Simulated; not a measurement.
**BH2 (doublet): one geometry, many settings**

What do other methods and options give for BH2 (doublet) at this geometry, and how long do they take?

Computed with an electronic-structure code, Gaussian basis. Level: the settings change from run to run.

27 further runs of the same task are left out: 2 for a known fault of the program, 9 that didn't finish, 16 set aside as unsound or not needed.

**1. The geometry**

The geometry is a PBE0/def2-TZVPD stationary point (not a proven minimum) of the parent state, kept for this charge and spin.

3 atoms, charge 0, spin multiplicity 2.

Atoms are counted from 1 here; the program's logs count them from 0.

Bond lengths: B1–H2 1.209 Å, B1–H3 1.209 Å. Angles: H2–B1–H3 128.9°.

**2. CCSDT(Q) on UHF/def2-SVP**

The input, in.yaml:

```yaml
crystal:
  periodic: [false, false, false]
  atoms:
    - {symbol: B, position_ang: [0.000000, -0.081894, 0.000000]}
    - {symbol: H, position_ang: [0.000000, 0.439190, -1.091073]}
    - {symbol: H, position_ang: [0.000000, 0.439190, 1.091073]}
basis:
  gaussian: {orbitals: def2-SVP}
magnetization: {spin_polarized: true, initial_magnetization: 1}
correlation: {method: ccsdt_q, electrons: outside_noble_gas, diis_vectors: 4}
```

Command:

```bash
$ dft run in.yaml --threads 1 --pin off --events-out ev --progress --plain --max-ram 2393MiB
```

Output, cut to the lines that bear on the results:

```text
Functional definition: HF
  name "HF"
  cite "Fock, Z. Phys. 61, 126 (1930) doi:10.1007/BF01340294"
  parent pbe
[...]
413 factors; integrals over basis functions are off by at most 1.9e-7 eV
[...]
mean field -700.17209403 eV, -25.7308498618 hartree, gradient 2.7e-6 eV, S^2 0.752710; 3 other end points of the search recorded, 0 dependent functions left out
determinant -700.17209403 eV, -25.7308498618 hartree, with singles and doubles -702.49987658 eV, -25.8163942927 hartree
determinant -698.84781000 eV, -25.6821833214 hartree, with singles and doubles -701.28648782 eV, -25.7718030784 hartree
1 core orbitals not correlated: weight in the atoms' cores, before any rotation towards them, 1.000 or more for the frozen orbitals, at most 0.000 for the correlated occupied ones
reference -700.17209403 eV, -25.7308498618 hartree; 3, 2 occupied and 20, 21 virtual orbitals, 413 factors
second order -1.81185695 eV of doubles, -0.00000000 eV of singles
cycle   1  -2.18883909 eV  change   -3.8e-1 eV  update   4.3e-2
[...]
cycle  13  -2.37063670 eV  change    2.6e-7 eV  update   3.2e-7
perturbative correction -0.00042689 eV, -0.0000156879 hartree
Total energy: -702.54315761 eV, -25.8179848414 hartree
```

Run time: 2 s. Hardware: 1 thread of Intel Xeon at 2.60GHz, shared host.

From the report: ⟨S²⟩ of the determinant 0.753 (pure doublet: 0.75); correlation -2.3711 eV; T1 0.008; largest double amplitude 0.05.

**3. BCCD(T)/cc-pVDZ**

Edit in.yaml of step 2 so:

```diff
@@ -7,4 +7,6 @@
 basis:
-  gaussian: {orbitals: def2-SVP}
+  gaussian: {orbitals: cc-pVDZ}
 magnetization: {spin_polarized: true, initial_magnetization: 1}
-correlation: {method: ccsdt_q, electrons: outside_noble_gas, diis_vectors: 4}
+hamiltonian: {xc: {name: r2SCAN}, pseudopotentials: {relativity: scalar}}
+correlation: {method: bccd_t, electrons: outside_noble_gas}
+output: {forces: true}
```

The command is unchanged.

Output, cut to the lines that bear on the results:

```text
Functional definition: r2SCAN
  name "r2SCAN"
  cite "Furness, Kaplan, Ning, Perdew & Sun, J. Phys. Chem. Lett. 11, 8208 (2020) doi:10.1021/acs.jpclett.0c02405"
  cite "Furness, Kaplan, Ning, Perdew & Sun, J. Phys. Chem. Lett. 11, 9248 (2020) doi:10.1021/acs.jpclett.0c03077"
  parent r2scan
[...]
219 factors; integrals over basis functions are off by at most 1.2e-3 eV
[...]
mean field -705.16083895 eV, -25.9141828564 hartree, gradient 6.1e-7 eV, S^2 0.752748; 2 other end points of the search recorded, 0 dependent functions left out
1 core orbitals not correlated: weight in the atoms' cores, before any rotation towards them, 1.000 or more for the frozen orbitals, at most 0.000 for the correlated occupied ones
reference -700.87772076 eV, -25.7567811658 hartree; 3, 2 occupied and 20, 21 virtual orbitals, 219 factors
second order -1.84539358 eV of doubles, -0.03940038 eV of singles
cycle   1  -2.27074324 eV  change   -3.9e-1 eV  update   4.1e-2
[...]
cycle  11  -2.40943682 eV  change    5.1e-8 eV  update   2.6e-7
perturbative correction -0.03310184 eV, -0.0012164701 hartree
[...]
Total energy: -703.32025941 eV, -25.8465428057 hartree
Relativity: scalar
Atom 0 at     0.000000    -0.081894     0.000000 Å, force     0.000000    -0.014422    -0.000000 eV/Å
Atom 1 at     0.000000     0.439190    -1.091073 Å, force     0.000000     0.007211     0.056742 eV/Å
Atom 2 at     0.000000     0.439190     1.091073 Å, force     0.000000     0.007211    -0.056742 eV/Å
Dipole moment:    -0.000000     0.087320     0.000000 e Å
```

It took 1.5 s on 1 thread of Intel Xeon at 2.60GHz, shared host.

From the report: ⟨S²⟩ of the determinant 0.753 (pure doublet: 0.75); correlation -2.4425 eV; largest double amplitude 0.05.

**4. CISD/def2-SVPD**

The input, in.yaml:

```yaml
crystal:
  periodic: [false, false, false]
  atoms:
    - {symbol: B, position_ang: [0.000000, -0.081894, 0.000000]}
    - {symbol: H, position_ang: [0.000000, 0.439190, -1.091073]}
    - {symbol: H, position_ang: [0.000000, 0.439190, 1.091073]}
basis:
  gaussian: {orbitals: def2-SVPD}
magnetization: {spin_polarized: false, initial_magnetization: 1}
correlation: {active_space: {ras: {orbitals: [2, 1, 32], electrons: 5, max_holes: 2, max_particles: 2}, fixed_orbitals: true}}
accuracy: high
```

The command is unchanged.

Output:

```text
Functional definition: HF
  name "HF"
  cite "Fock, Z. Phys. 61, 126 (1930) doi:10.1007/BF01340294"
  parent pbe
  exchange = exact_x
  correlation = 0
684 factors; integrals over basis functions are off by at most 2.3e-9 eV
mean field evaluation 1: about -699.4477 eV, gradient 8.8e0 eV
mean field evaluation 2: about -699.4478 eV, gradient 8.8e0 eV
mean field evaluation 4: about -700.1512 eV, gradient 4.1e-1 eV
mean field evaluation 8: about -700.1539 eV, gradient 2.4e-4 eV
mean field evaluation 16: about -699.4227 eV, gradient 3.2e0 eV
mean field -700.15391168 eV, -25.7301816730 hartree, gradient 9.0e-9 eV, S^2 0.750000; 2 other end points of the search recorded, 0 dependent functions left out
reference -700.15391168 eV, -25.7301816730 hartree; 4, 3 occupied and 32, 33 virtual orbitals, 684 factors
state -702.56198300 eV, -25.8186766618 hartree
Total energy: -702.56198300 eV, -25.8186766618 hartree
```

Run time: 0.69 s. Hardware: 1 thread of Intel Xeon at 2.60GHz, shared host.

From the report: 3,278 determinants.

**5. CCSD/pcseg-2**

The input, in.yaml:

```yaml
crystal:
  periodic: [false, false, false]
  atoms:
    - {symbol: B, position_ang: [0.000000, -0.081894, 0.000000]}
    - {symbol: H, position_ang: [0.000000, 0.439190, -1.091073]}
    - {symbol: H, position_ang: [0.000000, 0.439190, 1.091073]}
basis:
  gaussian: {orbitals: pcseg-2}
magnetization: {spin_polarized: false, initial_magnetization: 1}
hamiltonian: {xc: {name: PBE0}, pseudopotentials: {relativity: none}}
correlation: {method: ccsd, electrons: all, diis_vectors: 2}
```

The command is unchanged.

Output, cut to the lines that bear on the results:

```text
Functional definition: PBE0
  name "PBE0"
  cite "Adamo & Barone, J. Chem. Phys. 110, 6158 (1999) doi:10.1063/1.478522"
  cite "Perdew, Burke & Ernzerhof, Phys. Rev. Lett. 77, 3865 (1996) doi:10.1103/PhysRevLett.77.3865"
  parent pbe
[...]
329 factors; integrals over basis functions are off by at most 1.3e-3 eV
[...]
mean field -704.60400549 eV, -25.8937196040 hartree, gradient 2.1e-6 eV, S^2 0.750000; 2 other end points of the search recorded, 0 dependent functions left out
[...]
reference -700.79155655 eV, -25.7536146896 hartree; 4, 3 occupied and 54, 55 virtual orbitals, 329 factors
second order -2.39637004 eV of doubles, -0.09315986 eV of singles
cycle   1  -2.82217733 eV  change   -3.3e-1 eV  update   3.9e-2
[...]
cycle   9  -2.94676119 eV  change    4.7e-6 eV  update   7.1e-6
Total energy: -703.73831773 eV, -25.8619061658 hartree
```

Run time: 1.3 s. Hardware: 1 thread of Intel Xeon at 2.60GHz, shared host.

From the report: correlation -2.9468 eV; T1 0.012; largest double amplitude 0.04. The orbitals are Kohn-Sham ones, so correlation energy and T1 don't compare with those on Hartree-Fock orbitals.

**6. CISD/6-31++G****

The input, in.yaml:

```yaml
crystal:
  periodic: [false, false, false]
  atoms:
    - {symbol: B, position_ang: [0.000000, -0.081894, 0.000000]}
    - {symbol: H, position_ang: [0.000000, 0.439190, -1.091073]}
    - {symbol: H, position_ang: [0.000000, 0.439190, 1.091073]}
basis:
  gaussian: {orbitals: "6-31++G**"}
magnetization: {spin_polarized: false, initial_magnetization: 1}
correlation: {active_space: {ras: {orbitals: [3, 1, 27], electrons: 7, max_holes: 2, max_particles: 2}, fixed_orbitals: true}}
scf: {lower_state_search: off}
```

Launched as before.

Output:

```text
Functional definition: HF
  name "HF"
  cite "Fock, Z. Phys. 61, 126 (1930) doi:10.1007/BF01340294"
  parent pbe
  exchange = exact_x
  correlation = 0
these checks for a lower state are left out or cut short: stability, starts, cluster_reference, orbital_swaps, neighbouring_geometries, increment
281 factors; integrals over basis functions are off by at most 1.2e-3 eV
mean field evaluation 1: about -700.0357 eV, gradient 8.8e0 eV
mean field evaluation 2: about -700.0358 eV, gradient 8.8e0 eV
mean field evaluation 4: about -700.7441 eV, gradient 3.7e-1 eV
mean field evaluation 8: about -700.7461 eV, gradient 6.8e-4 eV
mean field -700.74613598 eV, -25.7519455146 hartree, gradient 3.6e-6 eV, S^2 0.750000; 0 other end points of the search recorded, 0 dependent functions left out
reference -700.74613598 eV, -25.7519455146 hartree; 4, 3 occupied and 27, 28 virtual orbitals, 281 factors
state -703.16839724 eV, -25.8409619738 hartree
Total energy: -703.16839724 eV, -25.8409619738 hartree
Checks for a lower state left out: stability, starts, cluster_reference, orbital_swaps, neighbouring_geometries, increment
```

It took 0.54 s on 1 thread of Intel Xeon at 2.60GHz, shared host.

From the report: 5,510 determinants.

**7. CCSDT(Q) on ROHF/6-31++G****

The input, in.yaml:

```yaml
crystal:
  periodic: [false, false, false]
  atoms:
    - {symbol: B, position_ang: [0.000000, -0.081894, 0.000000]}
    - {symbol: H, position_ang: [0.000000, 0.439190, -1.091073]}
    - {symbol: H, position_ang: [0.000000, 0.439190, 1.091073]}
basis:
  gaussian: {orbitals: "6-31++G**", fitting: {mean_field: def2-universal-jkfit}}
magnetization: {spin_polarized: false, initial_magnetization: 1}
correlation: {method: ccsdt_q, electrons: all, diis_vectors: 4}
```

Launched as before.

Output, cut to the lines that bear on the results:

```text
Functional definition: HF
  name "HF"
  cite "Fock, Z. Phys. 61, 126 (1930) doi:10.1007/BF01340294"
  parent pbe
[...]
111 factors; integrals over basis functions are off by at most 2.6e-1 eV
[...]
mean field -700.74618818 eV, -25.7519474326 hartree, gradient 8.8e-7 eV, S^2 0.750000; 3 other end points of the search recorded, 0 dependent functions left out
[...]
determinant -700.74618818 eV, -25.7519474326 hartree, with singles and doubles -703.22496593 eV, -25.8430408351 hartree
determinant -699.30993023 eV, -25.6991659267 hartree, with singles and doubles -702.00453796 eV, -25.7981909341 hartree
reference -700.74618818 eV, -25.7519474326 hartree; 4, 3 occupied and 27, 28 virtual orbitals, 111 factors
second order -1.96430753 eV of doubles, -0.01993551 eV of singles
cycle   1  -2.33742883 eV  change   -3.5e-1 eV  update   4.2e-2
[...]
cycle  13  -2.51272112 eV  change   -2.6e-7 eV  update   4.2e-7
perturbative correction -0.00035339 eV, -0.0000129869 hartree
Total energy: -703.25926269 eV, -25.8443012177 hartree
```

Run time: 3.3 s. Hardware: 1 thread of Intel Xeon at 2.60GHz, shared host.

From the report: correlation -2.5131 eV; T1 0.010; largest double amplitude 0.04.

**8. CCSD on UHF/6-31++G****

The input, in.yaml:

```yaml
crystal:
  periodic: [false, false, false]
  atoms:
    - {symbol: B, position_ang: [0.000000, -0.081894, 0.000000]}
    - {symbol: H, position_ang: [0.000000, 0.439190, -1.091073]}
    - {symbol: H, position_ang: [0.000000, 0.439190, 1.091073]}
basis:
  gaussian: {orbitals: "6-31++G**"}
magnetization: {spin_polarized: true, initial_magnetization: 1}
correlation: {method: ccsd, electrons: outside_noble_gas}
scf: {lower_state_search: full}
```

Launched as before.

Output, cut to the lines that bear on the results:

```text
Functional definition: HF
  name "HF"
  cite "Fock, Z. Phys. 61, 126 (1930) doi:10.1007/BF01340294"
  parent pbe
[...]
281 factors; integrals over basis functions are off by at most 1.2e-3 eV
[...]
mean field -700.77508552 eV, -25.7530093904 hartree, gradient 3.9e-6 eV, S^2 0.752447; 5 other end points of the search recorded, 0 dependent functions left out
determinant -700.77508552 eV, -25.7530093904 hartree, with singles and doubles -703.10404097 eV, -25.8385969247 hartree
determinant -699.43017633 eV, -25.7035848893 hartree, with singles and doubles -701.88184012 eV, -25.7936818718 hartree
1 core orbitals not correlated: weight in the atoms' cores, before any rotation towards them, 1.000 or more for the frozen orbitals, at most 0.000 for the correlated occupied ones
reference -700.77508552 eV, -25.7530093904 hartree; 3, 2 occupied and 27, 28 virtual orbitals, 281 factors
second order -1.83753551 eV of doubles, -0.00000000 eV of singles
cycle   1  -2.30460120 eV  change   -1.5e-1 eV  update   1.4e-2
[...]
cycle   8  -2.31333254 eV  change   -2.4e-6 eV  update   4.1e-6
Total energy: -703.08841806 eV, -25.8380227933 hartree
```

Run time: 0.45 s. Hardware: 1 thread of Intel Xeon at 2.60GHz, shared host.

From the report: ⟨S²⟩ of the determinant 0.752 (pure doublet: 0.75); correlation -2.3133 eV; T1 0.009; largest double amplitude 0.04.

**9. CCSDT/6-31G***

The input, in.yaml:

```yaml
crystal:
  periodic: [false, false, false]
  atoms:
    - {symbol: B, position_ang: [0.000000, -0.081894, 0.000000]}
    - {symbol: H, position_ang: [0.000000, 0.439190, -1.091073]}
    - {symbol: H, position_ang: [0.000000, 0.439190, 1.091073]}
basis:
  gaussian: {orbitals: "6-31G*", point_charges: [{charge: 0.50, position_ang: [3.554, -0.596, -0.161]}]}
magnetization: {spin_polarized: true, initial_magnetization: 1}
hamiltonian: {xc: {name: PBE}}
correlation: {method: ccsdt, electrons: outside_noble_gas}
accuracy: high
output: {forces: true}
```

Same command.

Output, cut to the lines that bear on the results:

```text
Functional definition: PBE
  name "PBE"
  cite "Perdew, Burke & Ernzerhof, Phys. Rev. Lett. 77, 3865 (1996) doi:10.1103/PhysRevLett.77.3865"
  parent pbe
[...]
346 factors; integrals over basis functions are off by at most 2.7e-9 eV
[...]
mean field -703.98256885 eV, -25.8708822288 hartree, gradient 5.9e-8 eV, S^2 0.751153; 4 other end points of the search recorded, 0 dependent functions left out
1 core orbitals not correlated: weight in the atoms' cores, before any rotation towards them, 1.000 or more for the frozen orbitals, at most 0.000 for the correlated occupied ones
reference -700.49805278 eV, -25.7428286251 hartree; 3, 2 occupied and 15, 16 virtual orbitals, 346 factors
second order -1.55550041 eV of doubles, -0.06473082 eV of singles
cycle   1  -1.91404987 eV  change   -3.0e-1 eV  update   4.0e-2
[...]
cycle  26  -2.07100728 eV  change  -5.5e-10 eV  update  5.4e-10
[...]
Total energy: -702.56906006 eV, -25.8189367389 hartree
Atom 0 at     0.000000    -0.081894     0.000000 Å, force     0.159455     0.245233     0.011704 eV/Å
Atom 1 at     0.000000     0.439190    -1.091073 Å, force    -0.086472    -0.104442     0.316308 eV/Å
Atom 2 at     0.000000     0.439190     1.091073 Å, force    -0.093899    -0.111319    -0.324784 eV/Å
Dipole moment:    -0.068849     0.084296     0.003393 e Å
```

It took 3.2 s on 1 thread of Intel Xeon at 2.60GHz, shared host.

From the report: ⟨S²⟩ of the determinant 0.751 (pure doublet: 0.75); correlation -2.0710 eV; T1 0.011; largest double amplitude 0.06. The orbitals are Kohn-Sham ones, so correlation energy and T1 don't compare with those on Hartree-Fock orbitals.

**10. CCSDT on ROHF/6-31++G****

The input, in.yaml:

```yaml
crystal:
  periodic: [false, false, false]
  atoms:
    - {symbol: B, position_ang: [0.000000, -0.081894, 0.000000]}
    - {symbol: H, position_ang: [0.000000, 0.439190, -1.091073]}
    - {symbol: H, position_ang: [0.000000, 0.439190, 1.091073]}
basis:
  gaussian: {orbitals: "6-31++G**"}
magnetization: {spin_polarized: false, initial_magnetization: 1}
correlation: {method: ccsdt, electrons: outside_noble_gas}
accuracy: high
scf: {lower_state_search: light}
output: {forces: true}
```

Launched as before.

Output, cut to the lines that bear on the results:

```text
Functional definition: HF
  name "HF"
  cite "Fock, Z. Phys. 61, 126 (1930) doi:10.1007/BF01340294"
  parent pbe
[...]
568 factors; integrals over basis functions are off by at most 3.0e-9 eV
[...]
mean field -700.74613430 eV, -25.7519454526 hartree, gradient 2.2e-8 eV, S^2 0.750000; 3 other end points of the search recorded, 0 dependent functions left out
determinant -700.74613430 eV, -25.7519454526 hartree, with singles and doubles -703.10543282 eV, -25.8386480741 hartree
determinant -699.30991581 eV, -25.6991653968 hartree, with singles and doubles -701.88242454 eV, -25.7937033488 hartree
1 core orbitals not correlated: weight in the atoms' cores, before any rotation towards them, 1.000 or more for the frozen orbitals, at most 0.000 for the correlated occupied ones
reference -700.74613430 eV, -25.7519454526 hartree; 3, 2 occupied and 27, 28 virtual orbitals, 568 factors
second order -1.84513080 eV of doubles, -0.01963019 eV of singles
cycle   1  -2.21224764 eV  change   -3.5e-1 eV  update   4.2e-2
[...]
cycle  21  -2.38605331 eV  change   3.6e-10 eV  update  2.1e-10
[...]
Total energy: -703.13218760 eV, -25.8396312943 hartree
Atom 0 at     0.000000    -0.081894     0.000000 Å, force     0.000000     0.400934     0.000000 eV/Å
Atom 1 at     0.000000     0.439190    -1.091073 Å, force    -0.000000    -0.200467     0.522302 eV/Å
Atom 2 at     0.000000     0.439190     1.091073 Å, force    -0.000000    -0.200467    -0.522302 eV/Å
Dipole moment:    -0.000000     0.089147    -0.000000 e Å
```

It took 8 s on 1 thread of Intel Xeon at 2.60GHz, shared host.

From the report: correlation -2.3861 eV; T1 0.012; largest double amplitude 0.04.

**11. All runs side by side**

Where basis and cores are those of an earlier FCI/6-31++G** run (-703.1325 eV), and the state is the same kind, the miss against it is given.

```tsv
level	correlated	functions	energy (eV)	from FCI (meV)	time
CCSDT(Q) on UHF/def2-SVP	outside noble gas	24	-702.5432		2 s
BCCD(T)/cc-pVDZ (on r2SCAN orbitals, relativity set)	outside noble gas	24	-703.3203		1.5 s
CISD/def2-SVPD	outside noble gas	36	-702.5620		0.69 s
CCSD/pcseg-2 (on PBE0 orbitals)	all	58	-703.7383		1.3 s
CISD/6-31++G**	all	31	-703.1684		0.54 s
CCSDT(Q) on ROHF/6-31++G**	all	31	-703.2593		3.3 s
CCSD on UHF/6-31++G**	outside noble gas	31	-703.0884	44.1	0.45 s
CCSDT/6-31G* (beside a point charge, on PBE orbitals)	outside noble gas	19	-702.5691		3.2 s
CCSDT on ROHF/6-31++G**	outside noble gas	31	-703.1322	0.4	8 s
```

**12. What came out**

| quantity | value |
| --- | --- |
| runs | 9 |
| quickest | CCSD on UHF/6-31++G**, 0.45 s |
| slowest | CCSDT on ROHF/6-31++G**, 8 s |

In words: Total energies in different bases, with other cores or another treatment of relativity can't be set against each other. CCSDT on ROHF/6-31++G** took 18 times as long as CCSD on UHF/6-31++G**; the jobs differ in more than the method. Among the correlated runs with a miss given, it spans +0 to +44 meV.
